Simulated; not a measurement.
Question: MnF2 (rutile, space group No. 136) is relaxed with plane-wave PAW PBE. What lattice parameters of the conventional cell result?

Answer: a = 4.936 Å, c = 3.321 Å.

These are the values of the symmetrised cell.

Question: Give the free coordinates with the occupied sites.

Answer: In one choice of origin and axes:

| atom | site | symmetry | x | y | z |
|---|---|---|---|---|---|
| Mn | 2a | m.mm | 0.0000 | 0.0000 | 0.0000 |
| F | 4g | m.2m | 0.1965 | 0.1965 | 0.5000 |

Question: Is it a metal or does it have a gap at this level?

Answer: A gap of 2.24 eV, indirect.

Measured, for comparison: gap (eV) 9.90 [the source doubts the polymorph; temperature not stated; as given in Protik Das, Timur Bazhirov, Journal of Physics Conference Series (2019), arXiv:1808.05325] against 2.24; a (Å) 4.874 [temperature not stated; as given in Cinthia Antunes Corrêa, Karel Výborný, Physical review. B. (2018), arXiv:1805.11339] against 4.936; c (Å) 3.311 [temperature not stated; as given in Cinthia Antunes Corrêa, Karel Výborný, Physical review. B. (2018), arXiv:1805.11339] against 3.321. The calculation is for a static lattice.

Space group P4_2/mnm (rutile). The PBE relaxation kept the symmetry of its start, as lowered by the spin order. The final state is antiferromagnetic, chosen from 5 collinear starts compared on coarse meshes (ties went to the first, and starts can fall back to one state), not a proven ground state. No Hubbard U is applied.

Potentials: the later of the program's two PAW sets.
